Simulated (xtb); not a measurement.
xtb input (GFN2-xTB):

```bash
xtb mol.xyz --gfn 2 --sp --chrg 0 --uhf 1
```
mol.xyz:
```
2

N     -0.00000000    -0.00000000    -0.61062678
O      0.00000000     0.00000000     0.53429844
```

Output:

```
-----------------------------------------------------------
     |                   =====================                   |
     |                           x T B                           |
     |                   =====================                   |
     |                         S. Grimme                         |
     |          Mulliken Center for Theoretical Chemistry        |
     |                    University of Bonn                     |
      -----------------------------------------------------------

   xtb is free software: you can redistribute it and/or modify it under
   the terms of the GNU Lesser General Public License as published by
   the Free Software Foundation, either version 3 of the License, or
   (at your option) any later version.

   xtb is distributed in the hope that it will be useful,
   but WITHOUT ANY WARRANTY; without even the implied warranty of
   MERCHANTABILITY or FITNESS FOR A PARTICULAR PURPOSE.  See the
   GNU Lesser General Public License for more details.

   Cite this work as:
   * C. Bannwarth, E. Caldeweyher, S. Ehlert, A. Hansen, P. Pracht,
     J. Seibert, S. Spicher, S. Grimme, WIREs Comput. Mol. Sci., 2020, 11,
     e01493. DOI: 10.1002/wcms.1493

   for GFN2-xTB:
   * C. Bannwarth, S. Ehlert and S. Grimme., J. Chem. Theory Comput., 2019,
     15, 1652-1671. DOI: 10.1021/acs.jctc.8b01176
   for GFN1-xTB:
   * S. Grimme, C. Bannwarth, P. Shushkov, J. Chem. Theory Comput., 2017,
     13, 1989-2009. DOI: 10.1021/acs.jctc.7b00118
   for GFN0-xTB:
   * P. Pracht, E. Caldeweyher, S. Ehlert, S. Grimme, ChemRxiv, 2019, preprint.
     DOI: 10.26434/chemrxiv.8326202.v1
   for GFN-FF:
   * S. Spicher and S. Grimme, Angew. Chem. Int. Ed., 2020, 59, 15665-15673.
     DOI: 10.1002/anie.202004239

   for ALPB and GBSA implicit solvation:
   * S. Ehlert, M. Stahn, S. Spicher, S. Grimme, J. Chem. Theory Comput.,
     2021, 17, 4250-4261. DOI: 10.1021/acs.jctc.1c00471

   for ddCOSMO and CPCM-X implicit solvation:
   * M. Stahn, S. Ehlert, S. Grimme, J. Phys. Chem. A,
     2023, XX, XXXX-XXXX. DOI: 10.1021/acs.jpca.3c04382

   for DFT-D4:
   * E. Caldeweyher, C. Bannwarth and S. Grimme, J. Chem. Phys., 2017,
     147, 034112. DOI: 10.1063/1.4993215
   * E. Caldeweyher, S. Ehlert, A. Hansen, H. Neugebauer, S. Spicher,
     C. Bannwarth and S. Grimme, J. Chem. Phys., 2019, 150, 154122.
     DOI: 10.1063/1.5090222
   * E. Caldeweyher, J.-M. Mewes, S. Ehlert and S. Grimme, Phys. Chem. Chem. Phys.
     2020, 22, 8499-8512. DOI: 10.1039/D0CP00502A

   for sTDA-xTB:
   * S. Grimme and C. Bannwarth, J. Chem. Phys., 2016, 145, 054103.
     DOI: 10.1063/1.4959605

   in the mass-spec context:
   * V. Asgeirsson, C. Bauer and S. Grimme, Chem. Sci., 2017, 8, 4879.
     DOI: 10.1039/c7sc00601b
   * J. Koopman and S. Grimme, ACS Omega 2019, 4, 12, 15120-15133.
     DOI: 10.1021/acsomega.9b02011

   for metadynamics refer to:
   * S. Grimme, J. Chem. Theory Comput., 2019, 155, 2847-2862
     DOI: 10.1021/acs.jctc.9b00143

   for SPH calculations refer to:
   * S. Spicher and S. Grimme, J. Chem. Theory Comput., 2021, 17, 1701-1714
     DOI: 10.1021/acs.jctc.0c01306

   for ONIOM refer to:
   * C. Plett, A. Katbashev, S. Ehlert, S. Grimme, M. Bursch,
     Phys. Chem. Chem. Phys., 2023, 25, 17860-17868. DOI: 10.1039/D3CP02178E

   for DIPRO refer to:
   * J. Kohn, N. Gildemeister, S. Grimme, D. Fazzi, A. Hansen,
     J. Chem. Phys., 2023, just accepted.

   for PTB refer to:
   * S. Grimme, M. Mueller, A. Hansen, J. Chem. Phys., 2023, 158, 124111.
     DOI: 10.1063/5.0137838

   with help from (in alphabetical order)
   P. Atkinson, C. Bannwarth, F. Bohle, G. Brandenburg, E. Caldeweyher
   M. Checinski, S. Dohm, S. Ehlert, S. Ehrlich, I. Gerasimov, C. Hölzer
   A. Katbashev, J. Kohn, J. Koopman, C. Lavigne, S. Lehtola, F. März, M. Müller,
   F. Musil, H. Neugebauer, J. Pisarek, C. Plett, P. Pracht, F. Pultar,
   J. Seibert, P. Shushkov, S. Spicher, M. Stahn, M. Steiner, T. Strunk,
   J. Stückrath, T. Rose, and J. Unsleber

   ID    Z sym.   atoms
    1    7 N      1
    2    8 O      2

           -------------------------------------------------
          |                Calculation Setup                |
           -------------------------------------------------

           -------------------------------------------------
          |                 G F N 2 - x T B                 |
           -------------------------------------------------

        Reference                      10.1021/acs.jctc.8b01176
      * Hamiltonian:
        H0-scaling (s, p, d)           1.850000    2.230000    2.230000
        zeta-weighting                 0.500000
      * Dispersion:
        s8                             2.700000
        a1                             0.520000
        a2                             5.000000
        s9                             5.000000
      * Repulsion:
        kExp                           1.500000    1.000000
        rExp                           1.000000
      * Coulomb:
        alpha                          2.000000
        third order                    shell-resolved
        anisotropic                    true
        a3                             3.000000
        a5                             4.000000
        cn-shift                       1.200000
        cn-exp                         4.000000
        max-rad                        5.000000

          ...................................................
          :                      SETUP                      :
          :.................................................:
          :  # basis functions                   8          :
          :  # atomic orbitals                   8          :
          :  # shells                            4          :
          :  # electrons                        11          :
          :  max. iterations                   250          :
          :  Hamiltonian                  GFN2-xTB          :
          :  restarted?                      false          :
          :  GBSA solvation                  false          :
          :  PC potential                    false          :
          :  electronic temp.          300.0000000     K    :
          :  accuracy                    1.0000000          :
          :  -> integral cutoff          0.2500000E+02      :
          :  -> integral neglect         0.1000000E-07      :
          :  -> SCF convergence          0.1000000E-05 Eh   :
          :  -> wf. convergence          0.1000000E-03 e    :
          :  Broyden damping             0.4000000          :
          :  net charge                          0          :
          :  unpaired electrons                  1          :
          ...................................................

 iter      E             dE          RMSdq      gap      omega  full diag
   1     -6.8423859 -0.684239E+01  0.745E+00    0.00       0.0  T
   2     -6.8587096 -0.163237E-01  0.301E+00    0.00       1.0  T
   3     -6.8598520 -0.114237E-02  0.192E+00    0.00       1.0  T
   4     -6.8603446 -0.492584E-03  0.127E-01    0.00       1.0  T
   5     -6.8603368  0.781616E-05  0.104E-01    0.00       1.0  T
   6     -6.8603462 -0.944545E-05  0.108E-02    0.00       6.5  T
   7     -6.8603463 -0.545874E-07  0.125E-03    0.00      56.7  T
   8     -6.8603463 -0.109736E-08  0.320E-05    0.00    2210.7  T
   9     -6.8603463 -0.748734E-12  0.155E-06    0.00   45487.6  T

   *** convergence criteria satisfied after 9 iterations ***

         #    Occupation            Energy/Eh            Energy/eV
      -------------------------------------------------------------
         1        2.0000           -0.8022342             -21.8299
         2        2.0000           -0.6718421             -18.2818
         3        2.0000           -0.6284799             -17.1018
         4        2.0000           -0.6284799             -17.1018
         5        2.0000           -0.5077890             -13.8176
         6        0.5000           -0.3509837              -9.5508 (HOMO)
         7        0.5000           -0.3509837              -9.5508 (LUMO)
         8                          0.4567198              12.4280
      -------------------------------------------------------------
                  HL-Gap            0.0000000 Eh            0.0000 eV
             Fermi-level           -0.3901850 Eh          -10.6175 eV

 SCC (total)                   0 d,  0 h,  0 min,  0.001 sec
 SCC setup                      ...        0 min,  0.000 sec (  5.965%)
 Dispersion                     ...        0 min,  0.000 sec (  1.642%)
 classical contributions        ...        0 min,  0.000 sec (  1.009%)
 integral evaluation            ...        0 min,  0.000 sec ( 10.570%)
 iterations                     ...        0 min,  0.001 sec ( 60.420%)
 molecular gradient             ...        0 min,  0.000 sec ( 12.951%)
 printout                       ...        0 min,  0.000 sec (  6.711%)

         :::::::::::::::::::::::::::::::::::::::::::::::::::::
         ::                     SUMMARY                     ::
         :::::::::::::::::::::::::::::::::::::::::::::::::::::
         :: total energy              -6.828123030014 Eh    ::
         :: gradient norm              0.031406232595 Eh/a0 ::
         :: HOMO-LUMO gap              0.000000000005 eV    ::
         ::.................................................::
         :: SCC energy                -6.860346266087 Eh    ::
         :: -> isotropic ES            0.001123299532 Eh    ::
         :: -> anisotropic ES          0.001672716353 Eh    ::
         :: -> anisotropic XC          0.007403169140 Eh    ::
         :: -> dispersion             -0.000224183810 Eh    ::
         :: repulsion energy           0.032223236073 Eh    ::
         :: add. restraining           0.000000000000 Eh    ::
         :: total charge              -0.000000000000 e     ::
         :::::::::::::::::::::::::::::::::::::::::::::::::::::

           -------------------------------------------------
          |                Property Printout                |
           -------------------------------------------------

    * Orbital Energies and Occupations

         #    Occupation            Energy/Eh            Energy/eV
      -------------------------------------------------------------
         1        2.0000           -0.8022342             -21.8299
         2        2.0000           -0.6718421             -18.2818
         3        2.0000           -0.6284799             -17.1018
         4        2.0000           -0.6284799             -17.1018
         5        2.0000           -0.5077890             -13.8176
         6        0.5000           -0.3509837              -9.5508 (HOMO)
         7        0.5000           -0.3509837              -9.5508 (LUMO)
         8                          0.4567198              12.4280
      -------------------------------------------------------------
                  HL-Gap            0.0000000 Eh            0.0000 eV
             Fermi-level           -0.3901850 Eh          -10.6175 eV

     #   Z          covCN         q      C6AA      α(0)
     1   7 N        0.923     0.060    20.147     6.486
     2   8 O        0.923    -0.060    15.913     5.350

 Mol. C6AA /au·bohr⁶  :         71.767707
 Mol. C8AA /au·bohr⁸  :       1519.016129
 Mol. α(0) /au        :         11.835403

Wiberg/Mayer (AO) data.
largest (>0.10) Wiberg bond orders for each atom

 ---------------------------------------------------------------------------
     #   Z sym  total        # sym  WBO       # sym  WBO       # sym  WBO
 ---------------------------------------------------------------------------
     1   7 N    2.134 --     2 O    2.134
     2   8 O    2.134 --     1 N    2.134
 ---------------------------------------------------------------------------

Topologies differ in total number of bonds
Note: The following floating-point exceptions are signalling: IEEE_DENORMAL
normal termination of xtb
Writing topology from bond orders to xtbtopo.mol

molecular dipole:
                 x           y           z       tot (Debye)
 q only:        0.000       0.000      -0.129
   full:       -0.000      -0.000       0.075       0.190
molecular quadrupole (traceless):
                xx          xy          yy          xz          yz          zz
 q only:       -0.009       0.000      -0.009       0.000       0.000       0.019
  q+dip:        0.502       0.000       0.502      -0.000      -0.000      -1.005
   full:        0.807      -0.000       0.807       0.000       0.000      -1.613

           -------------------------------------------------
          | TOTAL ENERGY               -6.828123030014 Eh   |
          | GRADIENT NORM               0.031406232595 Eh/α |
          | HOMO-LUMO GAP               0.000000000005 eV   |
           -------------------------------------------------

------------------------------------------------------------------------
------------------------------------------------------------------------
 total:
 SCF:
```
